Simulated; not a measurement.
**AlBH (doublet): correlated methods under varied settings at distance B1–H3 = 1.196 Å**

Aim: run AlBH (doublet) at one geometry under a spread of methods and options, and see what each costs and gives.

Method: the settings change from run to run; program: unnamed code, Gaussian basis.

19 further runs of the same task are left out: 4 for a mislabelled method, 12 that didn't finish, 3 set aside as unsound or not needed.

### Step 1. What is computed

The geometry derives from a PBE0/def2-TZVP stationary point (not a proven minimum). One bond is set to the value named and the two fragments are kept rigid.

3 atoms, charge 0, spin multiplicity 2.

Atoms are counted from 1 here; the program's logs count them from 0.

Bond lengths: B1–Al2 2.120 Å, B1–H3 1.196 Å. Angles: Al2–B1–H3 167.9°.

### Step 2. MP2 on UHF/6-31G

The input, in.yaml:

```yaml
crystal:
  periodic: [false, false, false]
  atoms:
    - {symbol: B, position_ang: [0.000000, -0.091982, 0.314337]}
    - {symbol: Al, position_ang: [0.000000, -0.033351, -1.805038]}
    - {symbol: H, position_ang: [0.000000, 0.125333, 1.490702]}
basis:
  gaussian: {orbitals: 6-31G}
magnetization: {spin_polarized: true, initial_magnetization: 1}
correlation: {method: mp2, electrons: valence}
accuracy: high
scf: {lower_state_search: off}
```

Run with:

```bash
$ dft run in.yaml --threads 1 --pin off --events-out ev --progress --plain --max-ram 2393MiB
```

Log:

```text
Functional definition: HF
  name "HF"
  cite "Fock, Z. Phys. 61, 126 (1930) doi:10.1007/BF01340294"
  parent pbe
  exchange = exact_x
  correlation = 0
these checks for a lower state are left out or cut short: stability, starts, cluster_reference, orbital_swaps, neighbouring_geometries, increment
517 factors; integrals over basis functions are off by at most 3.6e-9 eV
mean field evaluation 1: about -7265.5698 eV, gradient 5.6e0 eV
mean field evaluation 2: about -7265.5705 eV, gradient 5.6e0 eV
mean field evaluation 4: about -7266.1601 eV, gradient 8.1e-1 eV
mean field evaluation 8: about -7266.2072 eV, gradient 9.2e-2 eV
mean field evaluation 16: about -7266.3059 eV, gradient 1.8e-2 eV
mean field -7266.30594845 eV, -267.0318183266 hartree, gradient 2.1e-8 eV, S^2 1.208991; 0 other end points of the search recorded, 0 dependent functions left out
6 core orbitals not correlated: weight in the atoms' cores, before any rotation towards them, 1.000 or more for the frozen orbitals, at most 0.000 for the correlated occupied ones
reference -7266.30594845 eV, -267.0318183266 hartree; 4, 3 occupied and 14, 15 virtual orbitals, 517 factors
second order -1.50023740 eV of doubles, -0.00000000 eV of singles
Total energy: -7267.80618585 eV, -267.0869510340 hartree
Checks for a lower state left out: stability, starts, cluster_reference, orbital_swaps, neighbouring_geometries, increment
```

It took 0.39 s on 1 thread of Arm Neoverse N1, shared host.

From the report: ⟨S²⟩ of the determinant 1.209 (pure doublet: 0.75).

### Step 3. CCSD on ROHF/6-31G

Changes to in.yaml since step 2:

```diff
@@ -8,5 +8,4 @@
   gaussian: {orbitals: 6-31G}
-magnetization: {spin_polarized: true, initial_magnetization: 1}
-correlation: {method: mp2, electrons: valence}
+magnetization: {spin_polarized: false, initial_magnetization: 1}
+correlation: {method: ccsd, electrons: outside_noble_gas}
 accuracy: high
-scf: {lower_state_search: off}
```

Same command.

Log:

```text
Functional definition: HF
  name "HF"
  cite "Fock, Z. Phys. 61, 126 (1930) doi:10.1007/BF01340294"
  parent pbe
  exchange = exact_x
  correlation = 0
517 factors; integrals over basis functions are off by at most 3.6e-9 eV
mean field evaluation 1: about -7265.5174 eV, gradient 7.8e0 eV
mean field evaluation 2: about -7265.5179 eV, gradient 7.8e0 eV
mean field evaluation 4: about -7266.1335 eV, gradient 1.0e0 eV
mean field evaluation 8: about -7266.1656 eV, gradient 1.6e-3 eV
mean field evaluation 16: about -7266.1667 eV, gradient 5.3e-2 eV
mean field evaluation 32: about -7266.1794 eV, gradient 1.8e-8 eV
mean field evaluation 64: about -7266.1656 eV, gradient 7.6e-5 eV
mean field evaluation 96: about -7266.1656 eV, gradient 2.5e-4 eV
mean field evaluation 128: about -7266.1656 eV, gradient 1.3e-4 eV
mean field evaluation 160: about -7261.7129 eV, gradient 2.7e-1 eV
mean field evaluation 192: about -7266.1338 eV, gradient 1.2e0 eV
mean field evaluation 224: about -7264.4530 eV, gradient 3.6e-3 eV
mean field evaluation 256: about -7266.1794 eV, gradient 1.3e-3 eV
mean field evaluation 288: about -7262.3323 eV, gradient 6.5e0 eV
mean field evaluation 320: about -7259.1717 eV, gradient 1.1e1 eV
mean field evaluation 352: about -7266.1792 eV, gradient 6.8e-2 eV
mean field evaluation 384: about -7264.6424 eV, gradient 3.7e0 eV
mean field -7266.17940337 eV, -267.0271678805 hartree, gradient 1.6e-8 eV, S^2 0.750000; 11 other end points of the search recorded, 0 dependent functions left out
mean field evaluation 416: about -7266.2078 eV, gradient 8.6e-2 eV
mean field evaluation 448: about -7266.2275 eV, gradient 1.4e0 eV
mean field evaluation 480: about -7266.3016 eV, gradient 3.4e-1 eV
mean field evaluation 512: about -7266.3105 eV, gradient 1.4e-2 eV
mean field evaluation 544: about -7266.2856 eV, gradient 4.8e-1 eV
mean field evaluation 576: about -7266.3102 eV, gradient 5.6e-2 eV
mean field evaluation 608: about -7266.3105 eV, gradient 3.5e-3 eV
determinant -7266.17940337 eV, -267.0271678805 hartree, with singles and doubles -7268.59734110 eV, -267.1160254532 hartree
determinant -7266.16555318 eV, -267.0266588956 hartree, with singles and doubles -7268.59923097 eV, -267.1160949046 hartree
determinant -7264.45299534 eV, -266.9637235558 hartree, with singles and doubles -7267.38165920 eV, -267.0713499675 hartree
determinant -7264.43468830 eV, -266.9630507842 hartree, with singles and doubles -7267.37795398 eV, -267.0712138030 hartree
determinant -7266.17940337 eV, -267.0271678805 hartree, with singles and doubles -7268.59867513 eV, -267.1160744780 hartree
determinant -7266.16555318 eV, -267.0266588956 hartree, with singles and doubles -7268.59969021 eV, -267.1161117814 hartree
6 core orbitals not correlated: weight in the atoms' cores, before any rotation towards them, 1.000 or more for the frozen orbitals, at most 0.000 for the correlated occupied ones
reference -7266.17940337 eV, -267.0271678805 hartree; 4, 3 occupied and 14, 15 virtual orbitals, 517 factors
second order -1.64506025 eV of doubles, -0.01996200 eV of singles
cycle   1  -2.41927082 eV  change    9.4e-7 eV  update   5.8e-6
cycle   2  -2.41927118 eV  change   -3.6e-7 eV  update   4.7e-6
cycle   3  -2.41927223 eV  change   -1.1e-6 eV  update   2.5e-6
cycle   4  -2.41927307 eV  change   -8.4e-7 eV  update   1.5e-6
cycle   5  -2.41927252 eV  change    5.5e-7 eV  update   6.6e-7
cycle   6  -2.41927232 eV  change    2.0e-7 eV  update   3.5e-7
cycle   7  -2.41927238 eV  change   -6.6e-8 eV  update   1.9e-7
cycle   8  -2.41927236 eV  change    2.1e-8 eV  update   1.2e-7
cycle   9  -2.41927236 eV  change   9.7e-11 eV  update   8.4e-8
cycle  10  -2.41927236 eV  change    2.6e-9 eV  update   7.0e-8
cycle  11  -2.41927238 eV  change   -2.1e-8 eV  update   4.8e-8
cycle  12  -2.41927238 eV  change   -3.3e-9 eV  update   5.1e-8
cycle  13  -2.41927240 eV  change   -1.3e-8 eV  update   7.9e-8
cycle  14  -2.41927240 eV  change   -5.7e-9 eV  update   3.8e-8
cycle  15  -2.41927241 eV  change   -6.5e-9 eV  update   1.8e-8
cycle  16  -2.41927241 eV  change   -3.2e-9 eV  update   8.8e-9
cycle  17  -2.41927241 eV  change  -4.1e-11 eV  update   3.5e-9
cycle  18  -2.41927241 eV  change  -3.7e-10 eV  update   2.1e-9
cycle  19  -2.41927241 eV  change  -4.8e-10 eV  update   1.2e-9
cycle  20  -2.41927241 eV  change  -1.5e-10 eV  update  6.4e-10
Total energy: -7268.59867578 eV, -267.1160745019 hartree
```

It took 2.9 s on 1 thread of Arm Neoverse N1, shared host.

From the report: correlation -2.4193 eV; T1 0.030; largest double amplitude 0.08.

### Step 4. CASSCF(5,4)/6-31G

Changes to in.yaml since step 3:

```diff
@@ -9,3 +9,3 @@
 magnetization: {spin_polarized: false, initial_magnetization: 1}
-correlation: {method: ccsd, electrons: outside_noble_gas}
-accuracy: high
+correlation: {active_space: {window: {electrons: 5, orbitals: 4}}}
+scf: {lower_state_search: full}
```

Launched as before.

Log:

```text
Functional definition: HF
  name "HF"
  cite "Fock, Z. Phys. 61, 126 (1930) doi:10.1007/BF01340294"
  parent pbe
  exchange = exact_x
  correlation = 0
296 factors; integrals over basis functions are off by at most 2.5e-4 eV
mean field evaluation 1: about -7265.5176 eV, gradient 7.8e0 eV
mean field evaluation 2: about -7265.5180 eV, gradient 7.8e0 eV
mean field evaluation 4: about -7266.1335 eV, gradient 1.0e0 eV
mean field evaluation 8: about -7266.1655 eV, gradient 1.6e-3 eV
mean field evaluation 16: about -7266.1725 eV, gradient 1.4e-1 eV
mean field evaluation 32: about -7260.5491 eV, gradient 5.5e0 eV
mean field evaluation 64: about -7266.1654 eV, gradient 1.2e-1 eV
mean field evaluation 96: about -7266.1655 eV, gradient 1.3e-4 eV
mean field evaluation 128: about -7222.7035 eV, gradient 9.9e1 eV
mean field evaluation 160: about -7265.5423 eV, gradient 1.1e1 eV
mean field evaluation 192: about -7266.1787 eV, gradient 8.2e-2 eV
mean field -7266.17937902 eV, -267.0271669858 hartree, gradient 1.1e-6 eV, S^2 0.750000; 15 other end points of the search recorded, 0 dependent functions left out
reference -7266.17937902 eV, -267.0271669858 hartree; 10, 9 occupied and 14, 15 virtual orbitals, 296 factors
state -7266.60732252 eV, -267.0428936193 hartree
2 active orbitals were swapped for others, from the solution at -7266.51601756 eV, -267.0395382239 hartree to that at -7266.60732252 eV, -267.0428936193 hartree; typed "places" are swapped only where nearly empty or full, and so, without "given_window_search", are "orbital_numbers", "shells" and a window whose orbitals a file names under [Active]
Total energy: -7266.60732252 eV, -267.0428936193 hartree
```

It took 1.7 s on 1 thread of Arm Neoverse N1, shared host.

From the report: 24 determinants; active occupations 2.00, 1.98, 1.00, 0.02.

### Step 5. MP2 on UHF/6-31G

The input, in.yaml:

```yaml
crystal:
  periodic: [false, false, false]
  atoms:
    - {symbol: B, position_ang: [0.000000, -0.091982, 0.314337]}
    - {symbol: Al, position_ang: [0.000000, -0.033351, -1.805038]}
    - {symbol: H, position_ang: [0.000000, 0.125333, 1.490702]}
basis:
  gaussian: {orbitals: 6-31G, fitting: {mean_field: def2-universal-jkfit}}
magnetization: {spin_polarized: true, initial_magnetization: 1}
correlation: {method: mp2, electrons: valence}
```

Launched as before.

Log:

```text
Functional definition: HF
  name "HF"
  cite "Fock, Z. Phys. 61, 126 (1930) doi:10.1007/BF01340294"
  parent pbe
  exchange = exact_x
  correlation = 0
221 factors; integrals over basis functions are off by at most 4.5e-2 eV
mean field evaluation 1: about -7265.5714 eV, gradient 5.6e0 eV
mean field evaluation 2: about -7266.0431 eV, gradient 2.2e0 eV
mean field evaluation 4: about -7266.1873 eV, gradient 5.4e-1 eV
mean field evaluation 8: about -7266.2080 eV, gradient 8.9e-2 eV
mean field evaluation 16: about -7266.3047 eV, gradient 2.1e-1 eV
mean field evaluation 32: about -7266.2020 eV, gradient 5.0e-1 eV
mean field evaluation 64: about -7265.0712 eV, gradient 1.6e-6 eV
mean field evaluation 96: about -7266.3098 eV, gradient 5.3e-2 eV
mean field evaluation 128: about -7266.3055 eV, gradient 3.2e-1 eV
mean field evaluation 160: about -7266.2540 eV, gradient 1.1e0 eV
mean field evaluation 192: about -7266.1873 eV, gradient 5.4e-1 eV
mean field evaluation 224: about -7266.2836 eV, gradient 1.5e-1 eV
mean field -7266.31045161 eV, -267.0319838145 hartree, gradient 1.5e-6 eV, S^2 1.194835; 22 other end points of the search recorded, 0 dependent functions left out
6 core orbitals not correlated: weight in the atoms' cores, before any rotation towards them, 1.000 or more for the frozen orbitals, at most 0.000 for the correlated occupied ones
reference -7266.31045161 eV, -267.0319838145 hartree; 4, 3 occupied and 14, 15 virtual orbitals, 221 factors
second order -1.49398056 eV of doubles, -0.00000000 eV of singles
Total energy: -7267.80443217 eV, -267.0868865873 hartree
```

It took 1.8 s on 1 thread of Arm Neoverse N1, shared host.

From the report: ⟨S²⟩ of the determinant 1.195 (pure doublet: 0.75).

### Step 6. HF/6-31G*

Changes to in.yaml since step 5:

```diff
@@ -7,4 +7,5 @@
 basis:
-  gaussian: {orbitals: 6-31G, fitting: {mean_field: def2-universal-jkfit}}
+  gaussian: {orbitals: "6-31G*"}
 magnetization: {spin_polarized: true, initial_magnetization: 1}
-correlation: {method: mp2, electrons: valence}
+hamiltonian: {xc: hf}
+output: {orbitals: {seedname: orbitals}}
```

The command is unchanged.

Log:

```text
Functional definition: HF
  name "HF"
  cite "Fock, Z. Phys. 61, 126 (1930) doi:10.1007/BF01340294"
  parent pbe
  exchange = exact_x
  correlation = 0
336 factors; integrals over basis functions are off by at most 1.3e-3 eV
mean field evaluation 1: about -7265.9526 eV, gradient 6.5e0 eV
mean field evaluation 2: about -7265.9642 eV, gradient 6.5e0 eV
mean field evaluation 4: about -7266.6388 eV, gradient 7.8e-1 eV
mean field evaluation 8: about -7266.6772 eV, gradient 2.2e-1 eV
mean field evaluation 16: about -7266.7937 eV, gradient 6.6e-1 eV
mean field evaluation 32: about -7266.8027 eV, gradient 1.4e-2 eV
mean field evaluation 64: about -7262.5914 eV, gradient 1.1e1 eV
mean field evaluation 96: about -7266.7949 eV, gradient 2.2e-1 eV
mean field evaluation 128: about -7266.7972 eV, gradient 2.6e-2 eV
mean field evaluation 160: about -7266.6892 eV, gradient 2.8e-1 eV
mean field evaluation 192: about -7266.8004 eV, gradient 2.0e-1 eV
mean field evaluation 224: about -7266.6941 eV, gradient 3.5e-1 eV
mean field evaluation 256: about -7264.8897 eV, gradient 4.4e-1 eV
mean field evaluation 288: about -7265.3975 eV, gradient 3.2e-1 eV
mean field evaluation 320: about -7266.7040 eV, gradient 2.6e-1 eV
mean field evaluation 352: about -7266.6805 eV, gradient 9.4e-2 eV
mean field evaluation 384: about -7266.7574 eV, gradient 1.3e-1 eV
mean field -7266.80566173 eV, -267.0501824507 hartree, gradient 5.3e-6 eV, S^2 1.244570; 9 other end points of the search recorded, 0 dependent functions left out
reference -7266.80566173 eV, -267.0501824507 hartree; 10, 9 occupied and 26, 27 virtual orbitals, 336 factors
Total energy: -7266.80566173 eV, -267.0501824507 hartree
```

It took 1.7 s on 1 thread of Arm Neoverse N1, shared host.

From the report: ⟨S²⟩ of the determinant 1.245 (pure doublet: 0.75).

(Part 1 of 2 ends here.)
